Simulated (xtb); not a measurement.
xtb input (GFN2-xTB):

```bash
xtb mol.xyz --gfn 2 --sp --chrg 0 --uhf 2
```
mol.xyz:
```
7

C     -0.16236090    -1.63160929     0.00472890
C      0.56869988    -0.51929546    -0.00222610
C     -0.00500061     0.78581138    -0.00177715
H     -1.24346061    -1.60018079     0.01115878
H      0.31248639    -2.60293919     0.00410686
H      1.65159121    -0.55725999    -0.00865172
N     -0.44694960     1.85013432    -0.00156684
```

Output:

```
-----------------------------------------------------------
     |                   =====================                   |
     |                           x T B                           |
     |                   =====================                   |
     |                         S. Grimme                         |
     |          Mulliken Center for Theoretical Chemistry        |
     |                    University of Bonn                     |
      -----------------------------------------------------------

   xtb is free software: you can redistribute it and/or modify it under
   the terms of the GNU Lesser General Public License as published by
   the Free Software Foundation, either version 3 of the License, or
   (at your option) any later version.

   xtb is distributed in the hope that it will be useful,
   but WITHOUT ANY WARRANTY; without even the implied warranty of
   MERCHANTABILITY or FITNESS FOR A PARTICULAR PURPOSE.  See the
   GNU Lesser General Public License for more details.

   Cite this work as:
   * C. Bannwarth, E. Caldeweyher, S. Ehlert, A. Hansen, P. Pracht,
     J. Seibert, S. Spicher, S. Grimme, WIREs Comput. Mol. Sci., 2020, 11,
     e01493. DOI: 10.1002/wcms.1493

   for GFN2-xTB:
   * C. Bannwarth, S. Ehlert and S. Grimme., J. Chem. Theory Comput., 2019,
     15, 1652-1671. DOI: 10.1021/acs.jctc.8b01176
   for GFN1-xTB:
   * S. Grimme, C. Bannwarth, P. Shushkov, J. Chem. Theory Comput., 2017,
     13, 1989-2009. DOI: 10.1021/acs.jctc.7b00118
   for GFN0-xTB:
   * P. Pracht, E. Caldeweyher, S. Ehlert, S. Grimme, ChemRxiv, 2019, preprint.
     DOI: 10.26434/chemrxiv.8326202.v1
   for GFN-FF:
   * S. Spicher and S. Grimme, Angew. Chem. Int. Ed., 2020, 59, 15665-15673.
     DOI: 10.1002/anie.202004239

   for ALPB and GBSA implicit solvation:
   * S. Ehlert, M. Stahn, S. Spicher, S. Grimme, J. Chem. Theory Comput.,
     2021, 17, 4250-4261. DOI: 10.1021/acs.jctc.1c00471

   for ddCOSMO and CPCM-X implicit solvation:
   * M. Stahn, S. Ehlert, S. Grimme, J. Phys. Chem. A,
     2023, XX, XXXX-XXXX. DOI: 10.1021/acs.jpca.3c04382

   for DFT-D4:
   * E. Caldeweyher, C. Bannwarth and S. Grimme, J. Chem. Phys., 2017,
     147, 034112. DOI: 10.1063/1.4993215
   * E. Caldeweyher, S. Ehlert, A. Hansen, H. Neugebauer, S. Spicher,
     C. Bannwarth and S. Grimme, J. Chem. Phys., 2019, 150, 154122.
     DOI: 10.1063/1.5090222
   * E. Caldeweyher, J.-M. Mewes, S. Ehlert and S. Grimme, Phys. Chem. Chem. Phys.
     2020, 22, 8499-8512. DOI: 10.1039/D0CP00502A

   for sTDA-xTB:
   * S. Grimme and C. Bannwarth, J. Chem. Phys., 2016, 145, 054103.
     DOI: 10.1063/1.4959605

   in the mass-spec context:
   * V. Asgeirsson, C. Bauer and S. Grimme, Chem. Sci., 2017, 8, 4879.
[...]

 SCC (total)                   0 d,  0 h,  0 min,  0.007 sec
 SCC setup                      ...        0 min,  0.000 sec (  2.172%)
 Dispersion                     ...        0 min,  0.000 sec (  1.019%)
 classical contributions        ...        0 min,  0.000 sec (  1.019%)
 integral evaluation            ...        0 min,  0.001 sec (  9.483%)
 iterations                     ...        0 min,  0.004 sec ( 56.070%)
 molecular gradient             ...        0 min,  0.001 sec ( 17.321%)
 printout                       ...        0 min,  0.001 sec ( 12.574%)

         :::::::::::::::::::::::::::::::::::::::::::::::::::::
         ::                     SUMMARY                     ::
         :::::::::::::::::::::::::::::::::::::::::::::::::::::
         :: total energy             -10.633452625525 Eh    ::
         :: gradient norm              0.234633280932 Eh/a0 ::
         :: HOMO-LUMO gap              1.699219630363 eV    ::
         ::.................................................::
         :: SCC energy               -10.859337208021 Eh    ::
         :: -> isotropic ES            0.006515422560 Eh    ::
         :: -> anisotropic ES          0.001363752752 Eh    ::
         :: -> anisotropic XC          0.016039873852 Eh    ::
         :: -> dispersion             -0.002865905619 Eh    ::
         :: repulsion energy           0.225884582496 Eh    ::
         :: add. restraining           0.000000000000 Eh    ::
         :: total charge               0.000000000000 e     ::
         :::::::::::::::::::::::::::::::::::::::::::::::::::::

           -------------------------------------------------
          |                Property Printout                |
           -------------------------------------------------

    * Orbital Energies and Occupations

         #    Occupation            Energy/Eh            Energy/eV
      -------------------------------------------------------------
         1        2.0000           -0.6565421             -17.8654
         2        2.0000           -0.6466762             -17.5970
         3        2.0000           -0.5951101             -16.1938
         4        2.0000           -0.5536484             -15.0655
         5        2.0000           -0.5176121             -14.0849
         6        2.0000           -0.5040317             -13.7154
         7        2.0000           -0.4835744             -13.1587
         8        2.0000           -0.4695838             -12.7780
         9        1.7151           -0.4393491             -11.9553
        10        1.2849           -0.4376001             -11.9077
        11        1.0000           -0.2764343              -7.5222 (HOMO)
        12                         -0.2139891              -5.8229 (LUMO)
        13                         -0.1468131              -3.9950
        14                          0.0942778               2.5654
        15                          0.1289390               3.5086
        16                          0.1695356               4.6133
        17                          0.3896625              10.6033
        18                          0.5550510              15.1037
        19                          1.1179903              30.4221
      -------------------------------------------------------------
                  HL-Gap            0.0624452 Eh            1.6992 eV
             Fermi-level           -0.3418431 Eh           -9.3020 eV

     #   Z          covCN         q      C6AA      α(0)
     1   6 C        2.844    -0.090    30.240     9.012
     2   6 C        2.886    -0.005    28.152     8.699
     3   6 C        1.902     0.096    28.709     8.653
     4   1 H        0.925     0.055     2.261     2.351
     5   1 H        0.926     0.057     2.230     2.335
     6   1 H        0.925     0.074     2.045     2.236
     7   7 N        0.911    -0.187    25.067     7.241

 Mol. C6AA /au·bohr⁶  :        653.796570
 Mol. C8AA /au·bohr⁸  :      15802.033095
 Mol. α(0) /au        :         40.527913

Wiberg/Mayer (AO) data.
largest (>0.10) Wiberg bond orders for each atom

 ---------------------------------------------------------------------------
     #   Z sym  total        # sym  WBO       # sym  WBO       # sym  WBO
 ---------------------------------------------------------------------------
     1   6 C    3.280 --     2 C    1.160     4 H    0.967     5 H    0.957
                             3 C    0.125
     2   6 C    3.602 --     3 C    1.311     1 C    1.160     6 H    0.932
                             7 N    0.197
     3   6 C    3.871 --     7 N    2.412     2 C    1.311     1 C    0.125
     4   1 H    0.987 --     1 C    0.967
     5   1 H    0.977 --     1 C    0.957
     6   1 H    0.982 --     2 C    0.932
     7   7 N    2.712 --     3 C    2.412     2 C    0.197
 ---------------------------------------------------------------------------

Topologies differ in total number of bonds
Writing topology from bond orders to xtbtopo.mol

molecular dipole:
                 x           y           z       tot (Debye)
 q only:        0.315      -0.756      -0.000
   full:        0.471      -1.057      -0.000       2.942
molecular quadrupole (traceless):
                xx          xy          yy          xz          yz          zz
 q only:        1.375       0.680      -1.411      -0.010      -0.001       0.036
  q+dip:        2.797       0.039      -1.693      -0.024       0.001      -1.104
   full:        2.714       1.111      -3.126      -0.016       0.001       0.412

           -------------------------------------------------
          | TOTAL ENERGY              -10.633452625525 Eh   |
          | GRADIENT NORM               0.234633280932 Eh/α |
          | HOMO-LUMO GAP               1.699219630363 eV   |
           -------------------------------------------------

------------------------------------------------------------------------
------------------------------------------------------------------------
 total:
 SCF:
Note: The following floating-point exceptions are signalling: IEEE_DENORMAL
normal termination of xtb
```
